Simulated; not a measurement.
# C6H14: one molecule under many settings

How do the results and run time of C6H14 respond when the settings are drawn wide?

The runs use an electronic-structure code, Gaussian basis; the settings change from run to run.

**1. The geometry**

An earlier PBE0-D4 in a triple-zeta def2 set relaxation fixed the geometry.

SMILES `CCC(C)(C)C`, 20 atoms, charge 0, spin multiplicity 1.

Atoms are counted from 1 here; the program's logs count them from 0.

Bond lengths: C1–C2 1.520 Å, C1–H7 1.092 Å, C1–H8 1.092 Å, C1–H9 1.092 Å, C2–C3 1.536 Å, C2–H10 1.097 Å, C2–H11 1.097 Å, C3–C4 1.526 Å, C3–C5 1.526 Å, C3–C6 1.526 Å, C4–H12 1.092 Å, C4–H13 1.094 Å, C4–H14 1.094 Å, C5–H15 1.092 Å, C5–H16 1.094 Å, C5–H17 1.094 Å, C6–H18 1.094 Å, C6–H19 1.094 Å and more. Angles: C2–C1–H7 111.9°, C2–C1–H8 110.5°, C2–C1–H9 111.9°, H7–C1–H8 107.3°, H7–C1–H9 107.8°, H8–C1–H9 107.3°, C1–C2–C3 116.4°, C1–C2–H10 109.0°, C1–C2–H11 109.0°, C3–C2–H10 108.0°, C3–C2–H11 108.0°, H10–C2–H11 105.9°, C2–C3–C4 110.7°, C2–C3–C5 110.7°, C2–C3–C6 108.0°, C4–C3–C5 109.5°, C4–C3–C6 108.9°, C5–C3–C6 108.9° and more.

As a file:

```
C    -0.71105   -1.41550   -1.46244
C     0.08883   -0.15308   -1.18728
C     0.15976    0.30560    0.27705
C     0.81889   -0.76203    1.14644
C    -1.23535    0.61193    0.81552
C     1.00174    1.57763    0.33157
H    -1.75738   -1.30770   -1.16760
H    -0.69750   -1.65134   -2.52903
H    -0.30293   -2.28016   -0.93409
H     1.11499   -0.29405   -1.54740
H    -0.32748    0.67053   -1.77965
H     0.22592   -1.67874    1.18269
H     1.81332   -1.01767    0.76863
H     0.93378   -0.40478    2.17366
H    -1.86347   -0.28125    0.84662
H    -1.74053    1.35876    0.19583
H    -1.17666    1.00735    1.83347
H     0.55639    2.36974   -0.27737
H     1.08560    1.94931    1.35666
H     2.01312    1.39547   -0.04329
```

**2. B3LYP5/aug-pcseg-2**

Set apart from the defaults: charge -1, multiplicity 2, high accuracy.

Contents of in.yaml:

```yaml
crystal:
  periodic: [false, false, false]
  atoms:
    - {symbol: C, position_ang: [-0.711048, -1.415499, -1.462445]}
    - {symbol: C, position_ang: [0.088829, -0.153084, -1.187278]}
    - {symbol: C, position_ang: [0.159761, 0.305602, 0.277052]}
    - {symbol: C, position_ang: [0.818887, -0.762029, 1.146436]}
    - {symbol: C, position_ang: [-1.235348, 0.611931, 0.815522]}
    - {symbol: C, position_ang: [1.001736, 1.577626, 0.331569]}
    - {symbol: H, position_ang: [-1.757381, -1.307703, -1.167602]}
    - {symbol: H, position_ang: [-0.697500, -1.651342, -2.529027]}
    - {symbol: H, position_ang: [-0.302928, -2.280163, -0.934091]}
    - {symbol: H, position_ang: [1.114993, -0.294054, -1.547398]}
    - {symbol: H, position_ang: [-0.327483, 0.670534, -1.779650]}
    - {symbol: H, position_ang: [0.225924, -1.678742, 1.182687]}
    - {symbol: H, position_ang: [1.813317, -1.017667, 0.768631]}
    - {symbol: H, position_ang: [0.933781, -0.404777, 2.173655]}
    - {symbol: H, position_ang: [-1.863471, -0.281252, 0.846619]}
    - {symbol: H, position_ang: [-1.740526, 1.358758, 0.195831]}
    - {symbol: H, position_ang: [-1.176656, 1.007346, 1.833470]}
    - {symbol: H, position_ang: [0.556395, 2.369743, -0.277374]}
    - {symbol: H, position_ang: [1.085599, 1.949311, 1.356659]}
    - {symbol: H, position_ang: [2.013117, 1.395470, -0.043287]}
basis:
  gaussian: {orbitals: aug-pcseg-2}
total_charge: -1
magnetization: {spin_polarized: true, initial_magnetization: 1}
hamiltonian: {xc: {name: B3LYP5}}
accuracy: high
output: {forces: true}
```

Command:

```bash
> dft run in.yaml --threads 2 --pin off --events-out ev --progress --plain --max-ram 31744MiB --backend cuda --devices 0, --max-vram 18GiB
```

The program printed:

```text
Functional definition: B3LYP5
  name "B3LYP5"
  cite "Stephens, Devlin, Chabalowski & Frisch, J. Phys. Chem. 98, 11623 (1994) doi:10.1021/j100096a001"
  cite "Becke, Phys. Rev. A 38, 3098 (1988) doi:10.1103/PhysRevA.38.3098"
  cite "Lee, Yang & Parr, Phys. Rev. B 37, 785 (1988) doi:10.1103/PhysRevB.37.785"
  cite "Vosko, Wilk & Nusair, Can. J. Phys. 58, 1200 (1980) doi:10.1139/p80-159"
  parameter a0 = 0.2
  parameter ax = 0.72
  parameter ac = 0.81
  exchange = (1 - a0 - ax)*slater_x + ax*b88_x + a0*exact_x
  correlation = (1 - ac)*vwn5_c + ac*lyp_c
8571 factors; integrals over basis functions are off by at most 3.3e-9 eV
mean field evaluation 1: about -6433.2218 eV, gradient 5.5e1 eV
mean field evaluation 2: about -6412.9886 eV, gradient 8.1e1 eV
mean field evaluation 4: about -6448.3841 eV, gradient 5.6e0 eV
mean field evaluation 8: about -6448.7249 eV, gradient 1.5e-1 eV
mean field evaluation 16: about -6448.7253 eV, gradient 1.9e-3 eV
mean field evaluation 32: about -6448.7253 eV, gradient 2.0e-5 eV
mean field evaluation 64: about -6448.5200 eV, gradient 1.3e0 eV
mean field evaluation 96: about -6448.5709 eV, gradient 1.6e-1 eV
mean field evaluation 128: about -6448.5847 eV, gradient 5.3e-2 eV
mean field evaluation 160: about -6448.4905 eV, gradient 7.0e-1 eV
mean field -6448.72525238 eV, -236.9862819221 hartree, gradient 8.2e-8 eV, S^2 0.750012; 10 other end points of the search recorded, 1 dependent functions left out
the calculation of the forces begins
reference -6448.72528814 eV, -236.9862832361 hartree; 26, 25 occupied and 571, 572 virtual orbitals, 8571 factors
Total energy: -6448.72528814 eV, -236.9862832361 hartree
Atom 0 at    -0.711048    -1.415499    -1.462445 Å, force    -0.129884    -0.212386    -0.075834 eV/Å
Atom 1 at     0.088829    -0.153084    -1.187278 Å, force     0.114984     0.115446    -0.233737 eV/Å
Atom 2 at     0.159761     0.305602     0.277052 Å, force     0.012852     0.020662     0.005983 eV/Å
Atom 3 at     0.818887    -0.762029     1.146436 Å, force     0.122897    -0.203767     0.183684 eV/Å
Atom 4 at    -1.235348     0.611931     0.815522 Å, force    -0.269140     0.058491     0.120719 eV/Å
Atom 5 at     1.001736     1.577626     0.331569 Å, force     0.150138     0.232468     0.033667 eV/Å
Atom 6 at    -1.757381    -1.307703    -1.167602 Å, force     0.030380    -0.033826    -0.033623 eV/Å
Atom 7 at    -0.697500    -1.651342    -2.529027 Å, force    -0.006988    -0.010011     0.002394 eV/Å
Atom 8 at    -0.302928    -2.280163    -0.934091 Å, force    -0.034275     0.009423    -0.043920 eV/Å
Atom 9 at     1.114993    -0.294054    -1.547398 Å, force    -0.047483     0.002405    -0.010290 eV/Å
Atom 10 at    -0.327483     0.670534    -1.779650 Å, force     0.021409    -0.043561     0.000822 eV/Å
Atom 11 at     0.225924    -1.678742     1.182687 Å, force     0.044101     0.017937     0.021347 eV/Å
Atom 12 at     1.813317    -1.017667     0.768631 Å, force    -0.015602    -0.014058     0.032723 eV/Å
Atom 13 at     0.933781    -0.404777     2.173655 Å, force     0.013222    -0.030099    -0.012210 eV/Å
Atom 14 at    -1.863471    -0.281252     0.846619 Å, force    -0.004157     0.050156     0.013462 eV/Å
Atom 15 at    -1.740526     1.358758     0.195831 Å, force    -0.014426    -0.014775     0.032995 eV/Å
Atom 16 at    -1.176656     1.007346     1.833470 Å, force    -0.029374    -0.001799    -0.019125 eV/Å
Atom 17 at     0.556395     2.369743    -0.277374 Å, force     0.028360     0.010475     0.018204 eV/Å
Atom 18 at     1.085599     1.949311     1.356659 Å, force     0.017547     0.014293    -0.050283 eV/Å
Atom 19 at     2.013117     1.395470    -0.043287 Å, force    -0.004561     0.032526     0.013023 eV/Å
Dipole moment:    -0.085726    -0.093434     0.143975 e Å
```

Wall time 2.1 min (1 × H100 (card shared with other runs) with 2 threads of AMD EPYC 7R13, shared host); peak host memory 2.2 GiB.

Largest force 0.301 eV/Å, ⟨S²⟩ 0.750.

**3. B3LYP5/def2-TZVPP**

Options: multiplicity 3, a grid of angular degree 23, relativity set to scalar.

in.yaml, as its differences from that of step 2:

```diff
@@ -24,7 +24,4 @@
 basis:
-  gaussian: {orbitals: aug-pcseg-2}
-total_charge: -1
-magnetization: {spin_polarized: true, initial_magnetization: 1}
-hamiltonian: {xc: {name: B3LYP5}}
-accuracy: high
-output: {forces: true}
+  gaussian: {orbitals: def2-TZVPP, final_grid: {core_spheres: 8, valence_spheres: 7, degree: 23}}
+magnetization: {spin_polarized: true, initial_magnetization: 2}
+hamiltonian: {xc: {name: B3LYP5}, pseudopotentials: {relativity: scalar}}
```

Launched as before.

The program printed:

```text
Functional definition: B3LYP5
  name "B3LYP5"
  cite "Stephens, Devlin, Chabalowski & Frisch, J. Phys. Chem. 98, 11623 (1994) doi:10.1021/j100096a001"
  cite "Becke, Phys. Rev. A 38, 3098 (1988) doi:10.1103/PhysRevA.38.3098"
  cite "Lee, Yang & Parr, Phys. Rev. B 37, 785 (1988) doi:10.1103/PhysRevB.37.785"
  cite "Vosko, Wilk & Nusair, Can. J. Phys. 58, 1200 (1980) doi:10.1139/p80-159"
  parameter a0 = 0.2
  parameter ax = 0.72
  parameter ac = 0.81
  exchange = (1 - a0 - ax)*slater_x + ax*b88_x + a0*exact_x
  correlation = (1 - ac)*vwn5_c + ac*lyp_c
1906 factors; their error is unknown
mean field evaluation 1: about -6424.1295 eV, gradient 6.2e1 eV
mean field evaluation 2: about -6399.4748 eV, gradient 9.0e1 eV
mean field evaluation 4: about -6441.6679 eV, gradient 1.5e1 eV
mean field evaluation 8: about -6442.9533 eV, gradient 6.1e-1 eV
mean field evaluation 16: about -6442.9164 eV, gradient 5.9e-2 eV
mean field evaluation 32: about -6443.0775 eV, gradient 6.8e-3 eV
mean field evaluation 64: about -6442.9337 eV, gradient 1.1e0 eV
mean field -6443.07745253 eV, -236.7787291056 hartree, gradient 2.0e-6 eV, S^2 2.002587; 9 other end points of the search recorded, 0 dependent functions left out
reference -6443.07785695 eV, -236.7787439677 hartree; 26, 24 occupied and 356, 358 virtual orbitals, 1906 factors
Total energy: -6443.07785695 eV, -236.7787439677 hartree
Relativity: scalar
```

Run time: 20 s. Hardware: 1 × H100 (card shared with other runs) with 2 threads of AMD EPYC 7R13, shared host.

⟨S²⟩ 2.003.

**4. wPBEh/def2-TZVP**

This run has charge +1, multiplicity 2, atoms shaken by 0.03 Å.

Contents of in.yaml:

```yaml
crystal:
  periodic: [false, false, false]
  atoms:
    - {symbol: C, position_ang: [-0.732665, -1.379137, -1.458656]}
    - {symbol: C, position_ang: [0.082801, -0.143989, -1.200757]}
    - {symbol: C, position_ang: [0.127486, 0.301345, 0.261760]}
    - {symbol: C, position_ang: [0.851309, -0.778822, 1.172659]}
    - {symbol: C, position_ang: [-1.233011, 0.645158, 0.820321]}
    - {symbol: C, position_ang: [0.996510, 1.523672, 0.300237]}
    - {symbol: H, position_ang: [-1.758884, -1.313946, -1.111532]}
    - {symbol: H, position_ang: [-0.704890, -1.652270, -2.571710]}
    - {symbol: H, position_ang: [-0.321986, -2.284112, -0.906531]}
    - {symbol: H, position_ang: [1.072878, -0.276330, -1.541744]}
    - {symbol: H, position_ang: [-0.300912, 0.633609, -1.748403]}
    - {symbol: H, position_ang: [0.244187, -1.640486, 1.151831]}
    - {symbol: H, position_ang: [1.784677, -0.961538, 0.727078]}
    - {symbol: H, position_ang: [0.936901, -0.406865, 2.136174]}
    - {symbol: H, position_ang: [-1.918347, -0.299476, 0.882854]}
    - {symbol: H, position_ang: [-1.721125, 1.372897, 0.203194]}
    - {symbol: H, position_ang: [-1.128799, 1.010896, 1.828362]}
    - {symbol: H, position_ang: [0.508476, 2.352195, -0.284064]}
    - {symbol: H, position_ang: [1.074171, 1.996061, 1.371505]}
    - {symbol: H, position_ang: [2.027741, 1.363395, -0.058536]}
basis:
  gaussian: {orbitals: def2-TZVP}
total_charge: 1
magnetization: {spin_polarized: true, initial_magnetization: 1}
hamiltonian: {xc: {name: wPBEh}}
output: {forces: true}
```

Command:

```bash
> dft run in.yaml --threads 2 --pin off --events-out ev --progress --plain --max-ram 31744MiB --backend cpu
```

The program printed:

```text
Functional definition: wPBEh
  name "wPBEh"
  cite "Heyd, Scuseria & Ernzerhof, J. Chem. Phys. 118, 8207 (2003) doi:10.1063/1.1564060"
  cite "Krukau, Vydrov, Izmaylov & Scuseria, J. Chem. Phys. 125, 224106 (2006) doi:10.1063/1.2404663"
  cite "Heyd & Scuseria, J. Chem. Phys. 120, 7274 (2004) doi:10.1063/1.1668634"
  cite "Ernzerhof & Perdew, J. Chem. Phys. 109, 3313 (1998) doi:10.1063/1.476928"
  cite "Perdew, Burke & Ernzerhof, Phys. Rev. Lett. 77, 3865 (1996) doi:10.1103/PhysRevLett.77.3865"
  parent pbe
  parameter a = 0.25
  parameter omega = 0.11/bohr
  exchange = wpbe_x - a*pbe_x_sr(omega) + a*exact_x_sr(omega)
  correlation = pbe_c
1696 factors; their error is unknown
136 factors; integrals over basis functions are off by at most 2.5e-7 eV
mean field evaluation 1: about -6410.9576 eV, gradient 7.0e1 eV
mean field evaluation 2: about -6382.8734 eV, gradient 1.0e2 eV
mean field evaluation 4: about -6433.9990 eV, gradient 1.4e1 eV
mean field evaluation 8: about -6434.9774 eV, gradient 3.1e-1 eV
mean field evaluation 16: about -6434.9541 eV, gradient 1.5e-2 eV
mean field evaluation 32: about -6434.9541 eV, gradient 8.9e-6 eV
mean field -6434.95410681 eV, -236.4802016567 hartree, gradient 8.9e-6 eV, S^2 0.753087; 7 other end points of the search recorded, 0 dependent functions left out
the calculation of the forces begins
reference -6434.95415205 eV, -236.4802033192 hartree; 25, 24 occupied and 245, 246 virtual orbitals, 1696 factors
Total energy: -6434.95415205 eV, -236.4802033192 hartree
Atom 0 at    -0.732665    -1.379137    -1.458656 Å, force     0.507336    -1.059197    -0.250237 eV/Å
Atom 1 at     0.082801    -0.143989    -1.200757 Å, force     0.174489    -4.655103     0.783916 eV/Å
Atom 2 at     0.127486     0.301345     0.261760 Å, force    -1.445639     3.993814     0.056005 eV/Å
Atom 3 at     0.851309    -0.778822     1.172659 Å, force     0.260983    -0.868303    -1.288091 eV/Å
Atom 4 at    -1.233011     0.645158     0.820321 Å, force    -0.460012    -3.206063     0.436610 eV/Å
Atom 5 at     0.996510     1.523672     0.300237 Å, force     0.640994     0.984408     1.831174 eV/Å
Atom 6 at    -1.758884    -1.313946    -1.111532 Å, force    -0.233166     0.277375    -0.294958 eV/Å
Atom 7 at    -0.704890    -1.652270    -2.571710 Å, force    -0.034447     0.198745     1.307604 eV/Å
Atom 8 at    -0.321986    -2.284112    -0.906531 Å, force    -0.091002     0.691145    -0.840884 eV/Å
Atom 9 at     1.072878    -0.276330    -1.541744 Å, force     1.292233    -0.293462    -0.464642 eV/Å
Atom 10 at    -0.300912     0.633609    -1.748403 Å, force    -1.298899     2.611707    -0.975561 eV/Å
Atom 11 at     0.244187    -1.640486     1.151831 Å, force    -0.992885    -1.070514    -0.227951 eV/Å
Atom 12 at     1.784677    -0.961538     0.727078 Å, force     1.365367    -0.312296    -0.444895 eV/Å
Atom 13 at     0.936901    -0.406865     2.136174 Å, force     0.118796     1.081504     1.771737 eV/Å
Atom 14 at    -1.918347    -0.299476     0.882854 Å, force     1.086371     1.699031    -0.230315 eV/Å
Atom 15 at    -1.721125     1.372897     0.203194 Å, force    -0.469626     0.588471    -0.351403 eV/Å
Atom 16 at    -1.128799     1.010896     1.828362 Å, force    -0.099203     0.438041     0.387386 eV/Å
Atom 17 at     0.508476     2.352195    -0.284064 Å, force     0.273077    -0.442058     0.410580 eV/Å
Atom 18 at     1.074171     1.996061     1.371505 Å, force    -0.131394    -0.670141    -1.674831 eV/Å
Atom 19 at     2.027741     1.363395    -0.058536 Å, force    -0.463373     0.012893     0.058756 eV/Å
Dipole moment:     0.129567     0.053676     0.044638 e Å
```

Run time: 38 s. Hardware: 2 threads of AMD EPYC 7R13, shared host; peak memory 1.3 GiB.

Largest force 4.724 eV/Å, ⟨S²⟩ 0.753.

**5. wB97X-V/def2-SVPD**

Options: the search for lower states set to light.

Contents of in.yaml:

```yaml
crystal:
  periodic: [false, false, false]
  atoms:
    - {symbol: C, position_ang: [-0.711048, -1.415499, -1.462445]}
    - {symbol: C, position_ang: [0.088829, -0.153084, -1.187278]}
    - {symbol: C, position_ang: [0.159761, 0.305602, 0.277052]}
    - {symbol: C, position_ang: [0.818887, -0.762029, 1.146436]}
    - {symbol: C, position_ang: [-1.235348, 0.611931, 0.815522]}
    - {symbol: C, position_ang: [1.001736, 1.577626, 0.331569]}
    - {symbol: H, position_ang: [-1.757381, -1.307703, -1.167602]}
    - {symbol: H, position_ang: [-0.697500, -1.651342, -2.529027]}
    - {symbol: H, position_ang: [-0.302928, -2.280163, -0.934091]}
    - {symbol: H, position_ang: [1.114993, -0.294054, -1.547398]}
    - {symbol: H, position_ang: [-0.327483, 0.670534, -1.779650]}
    - {symbol: H, position_ang: [0.225924, -1.678742, 1.182687]}
    - {symbol: H, position_ang: [1.813317, -1.017667, 0.768631]}
    - {symbol: H, position_ang: [0.933781, -0.404777, 2.173655]}
    - {symbol: H, position_ang: [-1.863471, -0.281252, 0.846619]}
    - {symbol: H, position_ang: [-1.740526, 1.358758, 0.195831]}
    - {symbol: H, position_ang: [-1.176656, 1.007346, 1.833470]}
    - {symbol: H, position_ang: [0.556395, 2.369743, -0.277374]}
    - {symbol: H, position_ang: [1.085599, 1.949311, 1.356659]}
    - {symbol: H, position_ang: [2.013117, 1.395470, -0.043287]}
basis:
  gaussian: {orbitals: def2-SVPD}
hamiltonian: {xc: {name: wB97X-V}}
scf: {lower_state_search: light}
```

Same command.

The program printed:

```text
Functional definition: wB97X-V
  name "wB97X-V"
  cite "Mardirossian & Head-Gordon, Phys. Chem. Chem. Phys. 16, 9904 (2014) doi:10.1039/C3CP54374A"
  cite "Becke, J. Chem. Phys. 107, 8554 (1997) doi:10.1063/1.475007"
  cite "Vydrov & Van Voorhis, J. Chem. Phys. 133, 244103 (2010) doi:10.1063/1.3521275"
  parameter omega = 0.3/bohr
  parameter cx = 0.167
  parameter cx1 = 0.603
  parameter cx2 = 1.194
  parameter css0 = 0.556
  parameter css1 = -0.257
  parameter cos0 = 1.219
  parameter cos1 = -1.850
  parameter b = 6.0
  parameter c = 0.01
  exchange = spin_sum(e_x_unif_sr(omega)*poly(b97_u_x, 1 - cx, cx1, cx2)) + cx*exact_x_sr(omega) + exact_x_lr(omega)
  correlation = spin_sum(e_c_pw_same_spin*poly(b97_u_same, css0, css1))
      + integral(e_c_pw_opposite_spin*poly(b97_u_opposite, cos0, cos1)) + vv10(b, c)
1910 factors; their error is unknown
776 factors; integrals over basis functions are off by at most 6.4e-7 eV
mean field evaluation 1: about -6440.2186 eV, gradient 4.6e1 eV
mean field evaluation 2: about -6442.9225 eV, gradient 3.2e1 eV
mean field evaluation 4: about -6445.3720 eV, gradient 1.5e0 eV
mean field evaluation 8: about -6445.3869 eV, gradient 4.3e-2 eV
mean field evaluation 16: about -6445.3102 eV, gradient 6.7e-5 eV
mean field -6445.31019050 eV, -236.8607807127 hartree, gradient 6.7e-5 eV, S^2 0.000000; 0 other end points of the search recorded, 0 dependent functions left out
reference -6445.31018800 eV, -236.8607806209 hartree; 25, 25 occupied and 207, 207 virtual orbitals, 1910 factors
Total energy: -6445.31018800 eV, -236.8607806209 hartree
```

It took 14 s on 2 threads of AMD EPYC 7R13, shared host.

**6. SVWN5/def2-SVPD**

Options: the search for lower states set to off.

in.yaml, as its differences from that of step 5:

```diff
@@ -25,3 +25,4 @@
   gaussian: {orbitals: def2-SVPD}
-hamiltonian: {xc: {name: wB97X-V}}
-scf: {lower_state_search: light}
+hamiltonian: {xc: {name: SVWN5}}
+scf: {lower_state_search: off}
+output: {forces: true}
```

Same command.

The program printed:

```text
Functional definition: SVWN5
  name "SVWN5"
  cite "Dirac, Proc. Camb. Phil. Soc. 26, 376 (1930) doi:10.1017/S0305004100016108"
  cite "Slater, Phys. Rev. 81, 385 (1951) doi:10.1103/PhysRev.81.385"
  cite "Vosko, Wilk & Nusair, Can. J. Phys. 58, 1200 (1980) doi:10.1139/p80-159"
  exchange = slater_x
  correlation = vwn5_c
these checks for a lower state are left out or cut short: stability, starts, cluster_reference, orbital_swaps, neighbouring_geometries, increment
1910 factors; their error is unknown
mean field evaluation 1: about -6362.9009 eV, gradient 9.5e1 eV
mean field evaluation 2: about -6309.5680 eV, gradient 1.7e2 eV
mean field evaluation 4: about -6385.0744 eV, gradient 1.4e1 eV
mean field evaluation 8: about -6385.5037 eV, gradient 2.6e-1 eV
mean field evaluation 16: about -6385.4026 eV, gradient 2.1e-3 eV
mean field -6385.40260424 eV, -234.6592175246 hartree, gradient 5.4e-6 eV, S^2 0.000000; 0 other end points of the search recorded, 0 dependent functions left out
the calculation of the forces begins
reference -6385.40265238 eV, -234.6592192936 hartree; 25, 25 occupied and 207, 207 virtual orbitals, 1910 factors
Total energy: -6385.40265238 eV, -234.6592192936 hartree
Atom 0 at    -0.711048    -1.415499    -1.462445 Å, force     0.397457     0.631750     0.155100 eV/Å
Atom 1 at     0.088829    -0.153084    -1.187278 Å, force    -0.381106    -0.437571     0.550466 eV/Å
Atom 2 at     0.159761     0.305602     0.277052 Å, force     0.014785     0.028519     0.026615 eV/Å
Atom 3 at     0.818887    -0.762029     1.146436 Å, force    -0.304350     0.491291    -0.432492 eV/Å
Atom 4 at    -1.235348     0.611931     0.815522 Å, force     0.649434    -0.146655    -0.278640 eV/Å
Atom 5 at     1.001736     1.577626     0.331569 Å, force    -0.392970    -0.596015    -0.034824 eV/Å
Atom 6 at    -1.757381    -1.307703    -1.167602 Å, force    -0.536185     0.081060     0.176427 eV/Å
Atom 7 at    -0.697500    -1.651342    -2.529027 Å, force    -0.001170    -0.121594    -0.498654 eV/Å
Atom 8 at    -0.302928    -2.280163    -0.934091 Å, force     0.226968    -0.429194     0.298985 eV/Å
Atom 9 at     1.114993    -0.294054    -1.547398 Å, force     0.515755    -0.043640    -0.154156 eV/Å
Atom 10 at    -0.327483     0.670534    -1.779650 Å, force    -0.190406     0.428672    -0.267844 eV/Å
Atom 11 at     0.225924    -1.678742     1.182687 Å, force    -0.323925    -0.466137    -0.009858 eV/Å
Atom 12 at     1.813317    -1.017667     0.768631 Å, force     0.485571    -0.111293    -0.205660 eV/Å
Atom 13 at     0.933781    -0.404777     2.173655 Å, force     0.042565     0.189631     0.494281 eV/Å
Atom 14 at    -1.863471    -0.281252     0.846619 Å, force    -0.305178    -0.478686    -0.006655 eV/Å
Atom 15 at    -1.740526     1.358758     0.195831 Å, force    -0.229861     0.366988    -0.321017 eV/Å
Atom 16 at    -1.176656     1.007346     1.833470 Å, force     0.048899     0.185541     0.495113 eV/Å
Atom 17 at     0.556395     2.369743    -0.277374 Å, force    -0.240372     0.376550    -0.307525 eV/Å
Atom 18 at     1.085599     1.949311     1.356659 Å, force     0.029077     0.166040     0.509611 eV/Å
Atom 19 at     2.013117     1.395470    -0.043287 Å, force     0.495012    -0.115257    -0.189273 eV/Å
Dipole moment:     0.000568    -0.002262    -0.012957 e Å
Checks for a lower state left out: stability, starts, cluster_reference, orbital_swaps, neighbouring_geometries, increment
```

Run time: 2.8 s. Hardware: 2 threads of AMD EPYC 7R13, shared host.

Largest force 0.800 eV/Å, dipole 0.06 D.

(Part 1 of 2 ends here.)
